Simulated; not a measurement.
# CH₃B (triplet): correlated methods under varied settings at distance B1–C2 = 5.174 Å, part 2 of 2

Gaussian basis; the settings change from run to run.

**7. CCSD(T) on ROHF/cc-pVDZ**

Input file in.yaml:

```yaml
crystal:
  periodic: [false, false, false]
  atoms:
    - {symbol: B, position_ang: [0.000000, -0.476855, 2.785414]}
    - {symbol: C, position_ang: [0.000000, 0.330319, -2.325236]}
    - {symbol: H, position_ang: [0.000000, 0.333653, 3.661684]}
    - {symbol: H, position_ang: [0.000000, 1.323618, -2.777922]}
    - {symbol: H, position_ang: [0.000000, -0.478709, -3.051946]}
basis:
  gaussian: {orbitals: cc-pVDZ}
magnetization: {spin_polarized: false, initial_magnetization: 2}
correlation: {method: ccsd_t, electrons: all, diis_vectors: 2}
scf: {lower_state_search: light}
```

Run with:

```bash
dft run in.yaml --threads 1 --pin off --events-out ev --progress --plain --max-ram 2393MiB
```

Log:

```text
Functional definition: HF
  name "HF"
  cite "Fock, Z. Phys. 61, 126 (1930) doi:10.1007/BF01340294"
  parent pbe
  exchange = exact_x
  correlation = 0
397 factors; integrals over basis functions are off by at most 1.3e-3 eV
mean field evaluation 1: about -1732.2497 eV, gradient 2.6e1 eV
mean field evaluation 2: about -1732.2495 eV, gradient 2.6e1 eV
mean field evaluation 4: about -1742.0043 eV, gradient 9.4e0 eV
mean field evaluation 8: about -1742.6554 eV, gradient 5.9e-1 eV
mean field evaluation 16: about -1732.2497 eV, gradient 2.6e1 eV
mean field evaluation 32: about -1736.0910 eV, gradient 5.6e-1 eV
mean field evaluation 64: about -1741.2374 eV, gradient 8.5e-4 eV
mean field evaluation 96: about -1740.9553 eV, gradient 3.9e0 eV
mean field evaluation 128: about -1737.5955 eV, gradient 9.4e-4 eV
mean field evaluation 160: about -1736.3651 eV, gradient 9.7e-2 eV
mean field evaluation 192: about -1734.9297 eV, gradient 3.3e-2 eV
mean field evaluation 224: about -1733.2727 eV, gradient 2.6e-1 eV
mean field evaluation 256: about -1733.6756 eV, gradient 2.9e0 eV
mean field evaluation 288: about -1734.4211 eV, gradient 2.1e0 eV
mean field evaluation 320: about -1733.7821 eV, gradient 9.9e-2 eV
mean field -1742.65715034 eV, -64.0414690597 hartree, gradient 1.0e-6 eV, S^2 2.000000; 3 other end points of the search recorded, 0 dependent functions left out
mean field evaluation 352: about -1732.3226 eV, gradient 2.0e1 eV
mean field evaluation 384: about -1742.9301 eV, gradient 6.1e-1 eV
mean field evaluation 416: about -1742.9449 eV, gradient 2.3e-1 eV
mean field evaluation 448: about -1734.9474 eV, gradient 9.6e-1 eV
mean field evaluation 480: about -1742.9480 eV, gradient 1.4e-4 eV
determinant -1742.65715034 eV, -64.0414690597 hartree, with singles and doubles -1748.30414734 eV, -64.2489923717 hartree
determinant -1741.23740038 eV, -63.9892942110 hartree, with singles and doubles -1746.54868181 eV, -64.1844802034 hartree
determinant -1741.21176051 eV, -63.9883519631 hartree, with singles and doubles -1746.52608575 eV, -64.1836498133 hartree
reference -1742.65715034 eV, -64.0414690597 hartree; 8, 6 occupied and 35, 37 virtual orbitals, 397 factors
second order -4.29934581 eV of doubles, -0.06307901 eV of singles
cycle   1  -5.64737811 eV  change   -3.8e-4 eV  update   4.4e-4
cycle   2  -5.64760427 eV  change   -2.3e-4 eV  update   2.7e-4
cycle   3  -5.64772269 eV  change   -1.2e-4 eV  update   1.4e-4
cycle   4  -5.64770982 eV  change    1.3e-5 eV  update   4.1e-5
cycle   5  -5.64771947 eV  change   -9.7e-6 eV  update   2.2e-5
cycle   6  -5.64773696 eV  change   -1.7e-5 eV  update   9.6e-6
cycle   7  -5.64774803 eV  change   -1.1e-5 eV  update   6.4e-6
cycle   8  -5.64775806 eV  change   -1.0e-5 eV  update   5.0e-6
perturbative correction -0.08761002 eV, -0.0032196089 hartree
Total energy: -1748.39251842 eV, -64.2522399489 hartree
```

Run time: 2.9 s. Hardware: 1 thread of Arm Neoverse V2, shared host.

From the report: correlation -5.7354 eV; T1 0.013; largest double amplitude 0.12.

**8. HF/def2-SVP**

in.yaml, as its differences from that of step 7:

```diff
@@ -9,5 +9,5 @@
 basis:
-  gaussian: {orbitals: cc-pVDZ}
-magnetization: {spin_polarized: false, initial_magnetization: 2}
-correlation: {method: ccsd_t, electrons: all, diis_vectors: 2}
-scf: {lower_state_search: light}
+  gaussian: {orbitals: def2-SVP, fitting: {mean_field: def2-universal-jkfit}}
+magnetization: {spin_polarized: true, initial_magnetization: 2}
+hamiltonian: {xc: hf}
+output: {forces: true, orbitals: {seedname: orbitals}}
```

Same command.

Log:

```text
Functional definition: HF
  name "HF"
  cite "Fock, Z. Phys. 61, 126 (1930) doi:10.1007/BF01340294"
  parent pbe
  exchange = exact_x
  correlation = 0
204 factors; integrals over basis functions are off by at most 2.9e-1 eV
mean field evaluation 1: about -1730.7043 eV, gradient 2.0e1 eV
mean field evaluation 2: about -1693.3069 eV, gradient 4.4e1 eV
mean field evaluation 4: about -1734.8023 eV, gradient 6.3e0 eV
mean field evaluation 8: about -1740.8369 eV, gradient 6.1e0 eV
mean field evaluation 16: about -1741.3654 eV, gradient 5.5e-1 eV
mean field evaluation 32: about -1741.3810 eV, gradient 3.7e-4 eV
mean field evaluation 64: about -1741.3797 eV, gradient 1.3e-1 eV
mean field evaluation 96: about -1741.3802 eV, gradient 2.5e-3 eV
mean field evaluation 128: about -1741.3805 eV, gradient 8.2e-4 eV
mean field evaluation 160: about -1739.8193 eV, gradient 2.0e-1 eV
mean field evaluation 192: about -1736.2956 eV, gradient 1.2e0 eV
mean field evaluation 224: about -1741.1980 eV, gradient 5.1e-1 eV
mean field -1741.38097813 eV, -63.9945705958 hartree, gradient 9.9e-10 eV, S^2 2.508689; 9 other end points of the search recorded, 0 dependent functions left out
the calculation of the forces begins
reference -1741.38097813 eV, -63.9945705958 hartree; 8, 6 occupied and 35, 37 virtual orbitals, 204 factors
Total energy: -1741.38097813 eV, -63.9945705958 hartree
Atom 0 at     0.000000    -0.476855     2.785414 Å, force    -0.000065    -0.426085    -0.445841 eV/Å
Atom 1 at     0.000000     0.330319    -2.325236 Å, force    -0.000013     0.395442    -1.739630 eV/Å
Atom 2 at     0.000000     0.333653     3.661684 Å, force     0.000059     0.423306     0.446167 eV/Å
Atom 3 at     0.000000     1.323618    -2.777922 Å, force    -0.000021     0.190614     0.965474 eV/Å
Atom 4 at     0.000000    -0.478709    -3.051946 Å, force     0.000040    -0.583277     0.773830 eV/Å
Dipole moment:    -0.000043     0.199351     0.067707 e Å
```

Wall time 0.73 s (1 thread of Arm Neoverse V2, shared host).

From the report: ⟨S²⟩ of the determinant 2.509 (pure triplet: 2.00). The determinant is far from a pure spin state, so its energy mixes those of several spin states (harmless only where they are near-degenerate, as at dissociation).

**9. MP2 on UHF/def2-SVP**

in.yaml, as its differences from that of step 8:

```diff
@@ -9,5 +9,5 @@
 basis:
-  gaussian: {orbitals: def2-SVP, fitting: {mean_field: def2-universal-jkfit}}
+  gaussian: {orbitals: def2-SVP}
 magnetization: {spin_polarized: true, initial_magnetization: 2}
-hamiltonian: {xc: hf}
-output: {forces: true, orbitals: {seedname: orbitals}}
+correlation: {method: mp2, electrons: outside_noble_gas}
+scf: {lower_state_search: full}
```

Launched as before.

Log:

```text
Functional definition: HF
  name "HF"
  cite "Fock, Z. Phys. 61, 126 (1930) doi:10.1007/BF01340294"
  parent pbe
  exchange = exact_x
  correlation = 0
450 factors; integrals over basis functions are off by at most 1.3e-3 eV
mean field evaluation 1: about -1730.7037 eV, gradient 2.0e1 eV
mean field evaluation 2: about -1730.7040 eV, gradient 2.0e1 eV
mean field evaluation 4: about -1732.7528 eV, gradient 1.3e1 eV
mean field evaluation 8: about -1740.7758 eV, gradient 6.5e0 eV
mean field evaluation 16: about -1741.3797 eV, gradient 4.1e-4 eV
mean field evaluation 32: about -1741.3800 eV, gradient 1.3e-2 eV
mean field evaluation 64: about -1741.1854 eV, gradient 2.0e-3 eV
mean field evaluation 96: about -1741.3811 eV, gradient 4.9e-3 eV
mean field evaluation 128: about -1741.3806 eV, gradient 1.4e-4 eV
mean field evaluation 160: about -1739.6403 eV, gradient 1.3e0 eV
mean field evaluation 192: about -1739.7572 eV, gradient 2.9e-2 eV
mean field evaluation 224: about -1740.7755 eV, gradient 6.5e0 eV
mean field evaluation 256: about -1741.3359 eV, gradient 1.0e0 eV
mean field evaluation 288: about -1739.8184 eV, gradient 2.0e-1 eV
mean field evaluation 320: about -1741.1851 eV, gradient 1.8e-1 eV
mean field evaluation 352: about -1741.3797 eV, gradient 1.0e-4 eV
mean field evaluation 384: about -1741.3673 eV, gradient 1.1e0 eV
mean field -1741.38109571 eV, -63.9945749168 hartree, gradient 1.5e-6 eV, S^2 2.508721; 17 other end points of the search recorded, 0 dependent functions left out
2 core orbitals not correlated: weight in the atoms' cores, before any rotation towards them, 1.000 or more for the frozen orbitals, at most 0.000 for the correlated occupied ones
reference -1741.38109571 eV, -63.9945749168 hartree; 6, 4 occupied and 35, 37 virtual orbitals, 450 factors
second order -3.83957572 eV of doubles, -0.00000000 eV of singles
Total energy: -1745.22067143 eV, -64.1356767221 hartree
```

Run time: 1.5 s. Hardware: 1 thread of Arm Neoverse V2, shared host.

From the report: ⟨S²⟩ of the determinant 2.509 (pure triplet: 2.00). The determinant is far from a pure spin state, so its energy mixes those of several spin states (harmless only where they are near-degenerate, as at dissociation).

**10. HF/def2-SVP**

in.yaml, as its differences from that of step 9:

```diff
@@ -11,3 +11,4 @@
 magnetization: {spin_polarized: true, initial_magnetization: 2}
-correlation: {method: mp2, electrons: outside_noble_gas}
-scf: {lower_state_search: full}
+hamiltonian: {xc: hf}
+scf: {lower_state_search: off}
+output: {orbitals: {seedname: orbitals}}
```

Same command.

Log:

```text
Functional definition: HF
  name "HF"
  cite "Fock, Z. Phys. 61, 126 (1930) doi:10.1007/BF01340294"
  parent pbe
  exchange = exact_x
  correlation = 0
these checks for a lower state are left out or cut short: stability, starts, cluster_reference, orbital_swaps, neighbouring_geometries, increment
450 factors; integrals over basis functions are off by at most 1.3e-3 eV
mean field evaluation 1: about -1730.7037 eV, gradient 2.0e1 eV
mean field evaluation 2: about -1730.7040 eV, gradient 2.0e1 eV
mean field evaluation 4: about -1732.7528 eV, gradient 1.3e1 eV
mean field evaluation 8: about -1740.7758 eV, gradient 6.5e0 eV
mean field evaluation 16: about -1741.3797 eV, gradient 4.1e-4 eV
mean field -1741.37973421 eV, -63.9945248826 hartree, gradient 2.6e-6 eV, S^2 2.507680; 0 other end points of the search recorded, 0 dependent functions left out
reference -1741.37973421 eV, -63.9945248826 hartree; 8, 6 occupied and 35, 37 virtual orbitals, 450 factors
Total energy: -1741.37973421 eV, -63.9945248826 hartree
Checks for a lower state left out: stability, starts, cluster_reference, orbital_swaps, neighbouring_geometries, increment
```

Run time: 0.15 s. Hardware: 1 thread of Arm Neoverse V2, shared host.

From the report: ⟨S²⟩ of the determinant 2.508 (pure triplet: 2.00). The determinant is far from a pure spin state, so its energy mixes those of several spin states (harmless only where they are near-degenerate, as at dissociation).

**11. The runs in one table**

| level | correlated | functions | energy (eV) | time |
| --- | --- | --- | --- | --- |
| CCSD on UHF/def2-SVP | outside noble gas | 43 | -1746.5545 | 0.6 s |
| HF/6-31G (beside a point charge) |  | 24 | -1741.9248 | 0.12 s |
| MP2 on UHF/def2-SVP | outside noble gas | 43 | -1745.2182 | 0.9 s |
| BCCD(T) on ROHF/6-31G | outside noble gas | 24 | -1745.4457 | 0.87 s |
| MP2 on UHF/def2-SVP | valence | 43 | -1745.2182 | 0.93 s |
| CCSD(T) on ROHF/cc-pVDZ | all | 43 | -1748.3925 | 2.9 s |
| HF/def2-SVP |  | 43 | -1741.3810 | 0.73 s |
| MP2 on UHF/def2-SVP | outside noble gas | 43 | -1745.2207 | 1.5 s |
| HF/def2-SVP |  | 43 | -1741.3797 | 0.15 s |

**12. What came out**

What follows sums up all 2 parts.

| quantity | value |
| --- | --- |
| runs | 9 |
| quickest | HF/6-31G (beside a point charge), 0.12 s |
| slowest | CCSD(T) on ROHF/cc-pVDZ, 2.9 s |

Total energies in different bases, with other cores or another treatment of relativity can't be set against each other. CCSD(T) on ROHF/cc-pVDZ took 24 times as long as HF/6-31G (beside a point charge); the jobs differ in more than the method.
